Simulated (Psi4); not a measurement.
**C4H6 (1-butyne): BHLYP/cc-pVDZ**

Aim: the vertical ionisation energy of C4H6 (1-butyne) at BHLYP/cc-pVDZ, from 2 runs. 

The calculation is run with Psi4 1.11.

**The experiment to reproduce.**

From NIST CCCBDB, for the gas: dipole moment 0.78 D.

The runs below are set against these values where they give the same quantity.

**1. Starting point**

C4H6 has 10 atoms, charge 0, and is taken as a singlet. SMILES: `C#CCC`. The coordinates come from a PBE0-D4/def2-TZVP relaxation.

Bond lengths: C1–C2 1.201 Å, C2–C3 1.453 Å, C3–C4 1.526 Å, C1–H5 1.064 Å, C3–H6 1.095 Å, C3–H7 1.095 Å, C4–H8 1.092 Å, C4–H9 1.091 Å, C4–H10 1.091 Å. Some angles: C1–C2–C3 178.8°, C2–C3–C4 112.8°, C2–C1–H5 179.7°, C2–C3–H6 108.8°, C2–C3–H7 108.8°, C4–C3–H6 110.0°, C4–C3–H7 110.0°, C3–C4–H8 110.4°, C3–C4–H9 110.8°, C3–C4–H10 110.8°.

**2. Energy and gradient at BHLYP/cc-pVDZ**

File job.dat:

```
memory 2200 mb

molecule {
  0 1
  C     -1.34312284     3.17513673    -2.61033539
  C     -0.11036001     1.68066572    -1.42952112
  C      1.33303171    -0.15057338     0.02195862
  C     -0.33444373    -1.87056430     1.62837700
  H     -2.42595481     4.50399214    -3.66130657
  H      2.47196964    -1.28635547    -1.27993040
  H      2.67428372     0.86163952     1.22966369
  H      0.82359934    -3.21313912     2.68350558
  H     -1.44242795    -0.76834375     2.97342737
  H     -1.64657506    -2.93245810     0.44416123
  units au
  symmetry c1
  no_reorient
  no_com
}

set basis cc-pVDZ
set puream true
set e_convergence 1e-09
set d_convergence 1e-08
set scf_type pk
set dft_radial_points 99
set dft_spherical_points 590

energy_value, wavefunction = gradient("bhhlyp", return_wfn=True)
```

Launch:

```bash
$ psi4 -n 1 job.dat job.out
```

job.out, shortened:

```text
[...]
  Running in c1 symmetry.
[...]
  Nuclear repulsion =  103.209979327237903
[...]
  Multiplicity = 1
[...]
  Nalpha       = 15
  Nbeta        = 15
[...]
    Number of basis functions: 86
[...]
   @RKS iter   1:  -155.67321125265710   -5.86993e-01   6.67153e-03 DIIS/ADIIS
[...]
   @RKS iter  12:  -155.86965336405302   -4.97380e-12   2.73247e-09 DIIS
[...]
    Orbital Energies [Eh]
    ---------------------
    Doubly Occupied:
       1A    -10.616903     2A    -10.592205     3A    -10.591512
       4A    -10.581580     5A     -0.915577     6A     -0.834560
       7A     -0.738072     8A     -0.602923     9A     -0.541249
      10A     -0.530932    11A     -0.466420    12A     -0.436631
      13A     -0.427509    14A     -0.316982    15A     -0.315699
[...]
  @RKS Final Energy:  -155.86965336405302
   => Energetics <=
    Nuclear Repulsion Energy =            103.2099793272379031
    One-Electron Energy =                -412.2295434872011128
    Two-Electron Energy =                 165.5357722143379249
    DFT Exchange-Correlation Energy =     -12.3858614184277069
    Empirical Dispersion Energy =           0.0000000000000000
    VV10 Nonlocal Energy =                  0.0000000000000000
    Total Energy =                       -155.8696533640530220
[...]
 Multipole Moments:
 ------------------------------------------------------------------------------------
     Multipole            Electronic (a.u.)      Nuclear  (a.u.)        Total (a.u.)
 ------------------------------------------------------------------------------------
 L = 1.  Multiply by 2.5417464519 to convert [e a0] to [Debye]
 Dipole X            :          2.3977602           -2.2744743            0.1232859
 Dipole Y            :        -14.3773571           14.1733238           -0.2040332
 Dipole Z            :         12.1122164          -11.9476044            0.1646120
 Magnitude           :                                                    0.2897000
[...]
  -Total Gradient:
     Atom            X                  Y                   Z
    ------   -----------------  -----------------  -----------------
       1       -0.000110205186    -0.000092977978     0.000082583737
       2        0.002375170349    -0.002835846762     0.002238655095
       3       -0.002384783578     0.002942481003    -0.002314917830
       4       -0.000875694965    -0.000387207188     0.000409344205
       5        0.000448386386    -0.000586847656     0.000464261008
       6       -0.000200383904     0.000199628972     0.000063375606
       7       -0.000212400907    -0.000022568132    -0.000185847192
       8       -0.000509390933     0.000637997392    -0.000513646189
       9        0.000673748224    -0.000552731888    -0.000854119962
      10        0.000795722051     0.000698471813     0.000609955495
[...]
```

Run time: 20 s. Hardware: 1 thread of Intel Xeon 6975P-C (Granite Rapids), shared host; peak memory 0.99 GiB.

**3. The doublet cation, same level**

File job.py:

```python
import psi4

psi4.set_memory('2200 MB')
psi4.set_num_threads(1)
psi4.core.set_output_file('output.dat', False)

m = psi4.geometry("""
1 2
C     -0.710750     1.680210    -1.381330
C     -0.058400     0.889370    -0.756470
C      0.705410    -0.079680     0.011620
C     -0.176980    -0.989860     0.861700
H     -1.283760     2.383410    -1.937480
H      1.308110    -0.680710    -0.677310
H      1.415170     0.455960     0.650710
H      0.435830    -1.700320     1.420050
H     -0.763300    -0.406590     1.573470
H     -0.871330    -1.551790     0.235040
units angstrom
symmetry c1
no_reorient
no_com
""")

psi4.set_options({
    'reference': 'uks',
    'puream': True,
    'e_convergence': 1e-09,
    'd_convergence': 1e-08,
    'scf_type': 'pk',
    'dft_radial_points': 99,
    'dft_spherical_points': 590,
    'maxiter': 100,
})

e_tot, wfn = psi4.gradient("bhhlyp/cc-pVDZ", molecule=m, return_wfn=True)
psi4.oeprop(wfn, "MULLIKEN_CHARGES", "LOWDIN_CHARGES", "MAYER_INDICES", title="BHHLYP")
print('gradient / Eh bohr^-1')
print(e_tot.np.round(6))
print(f'energy = {wfn.energy():.10f} Eh')
```

Launch:

```bash
$ python job.py
```

output.dat, shortened:

```text
[...]
  Running in c1 symmetry.
[...]
  Nuclear repulsion =  103.209979251937085
[...]
  Multiplicity = 2
[...]
  Nalpha       = 15
  Nbeta        = 14
[...]
    Number of basis functions: 86
[...]
   @UKS iter   1:  -155.39350188399240   -3.07283e-01   5.01692e-03 ADIIS/DIIS
[...]
   @UKS iter  24:  -155.50585038737813   -5.03292e-10   3.86623e-09 DIIS
[...]
   @S^2 Observed:                7.529226601E-01
[...]
  @UKS Final Energy:  -155.50585038737813
   => Energetics <=
    Nuclear Repulsion Energy =            103.2099792519370851
    One-Electron Energy =                -404.5390029274013273
    Two-Electron Energy =                 158.0392510530478489
    DFT Exchange-Correlation Energy =     -12.2160777649617813
    Empirical Dispersion Energy =           0.0000000000000000
    VV10 Nonlocal Energy =                  0.0000000000000000
    Total Energy =                       -155.5058503873781319
[...]
 Multipole Moments:
 ------------------------------------------------------------------------------------
     Multipole            Electronic (a.u.)      Nuclear  (a.u.)        Total (a.u.)
 ------------------------------------------------------------------------------------
 L = 1.  Multiply by 2.5417464519 to convert [e a0] to [Debye]
 Dipole X            :          2.0368021           -2.2744744           -0.2376722
 Dipole Y            :        -12.6986009           14.1733239            1.4747230
 Dipole Z            :         10.7038673          -11.9476045           -1.2437372
 Magnitude           :                                                    1.9437536
[...]
  -Total Gradient:
     Atom            X                  Y                   Z
    ------   -----------------  -----------------  -----------------
       1        0.044968766324    -0.055429962220     0.043850483753
       2       -0.067089309853     0.074030624535    -0.057962729615
       3        0.024519702334    -0.002105243679    -0.000331956982
       4        0.006387431516     0.001627739418    -0.001846082104
       5        0.005661468957    -0.006866915166     0.005425204789
       6       -0.006069563315    -0.003543124001     0.007370821438
       7       -0.006421973271    -0.007299368848     0.002995011945
       8       -0.001403434539    -0.001802275867     0.001647816532
       9       -0.000342997742     0.000059545809    -0.001306934348
      10       -0.000209931911     0.001329429694     0.000157965414
[...]
```

Standard output:

```text
gradient / Eh bohr^-1
[[ 4.4969e-02 -5.5430e-02  4.3850e-02]
 [-6.7089e-02  7.4031e-02 -5.7963e-02]
 [ 2.4520e-02 -2.1050e-03 -3.3200e-04]
 [ 6.3870e-03  1.6280e-03 -1.8460e-03]
 [ 5.6610e-03 -6.8670e-03  5.4250e-03]
 [-6.0700e-03 -3.5430e-03  7.3710e-03]
 [-6.4220e-03 -7.2990e-03  2.9950e-03]
 [-1.4030e-03 -1.8020e-03  1.6480e-03]
 [-3.4300e-04  6.0000e-05 -1.3070e-03]
 [-2.1000e-04  1.3290e-03  1.5800e-04]]
energy = -155.5058503874 Eh
```

Wall time 45 s (1 thread of Intel Xeon 6975P-C (Granite Rapids), shared host); peak memory 0.98 GiB.

**4. Outcome**

Level: BHLYP/cc-pVDZ.

| quantity | value |
| --- | --- |
| singlet C4H6: total energy | -155.86965 Eh |
| singlet C4H6: dipole moment | 0.74 D |
| singlet C4H6: HOMO energy | -8.59 eV |
| singlet C4H6: LUMO energy | 2.39 eV |
| singlet C4H6: HOMO–LUMO gap | 10.98 eV |
| singlet C4H6: largest force on an atom | 0.228 eV/Å |
| doublet cation: total energy | -155.50585 Eh |
| doublet cation: HOMO energy (highest over α and β) | -16.44 eV |
| doublet cation: LUMO energy (lowest over α and β) | -11.23 eV |
| doublet cation: ⟨S²⟩ | 0.753 |
| doublet cation: largest force on an atom | 5.939 eV/Å |
| vertical ionisation energy (to the doublet cation) | 9.900 eV |

**Reading.** Removing an electron at fixed nuclei costs 9.90 eV (228 kcal/mol). −ε(HOMO) before ionisation, 8.59 eV, is 1.31 eV below this ionisation energy. At BHLYP/cc-pVDZ: Experiment gives 0.78 D for the dipole moment (NIST CCCBDB), so the computed value is 0.04 D (6 %) too low. Mulliken charges (doublet cation) run from -0.06 on C3 to +0.46 on C2; they depend strongly on the basis.
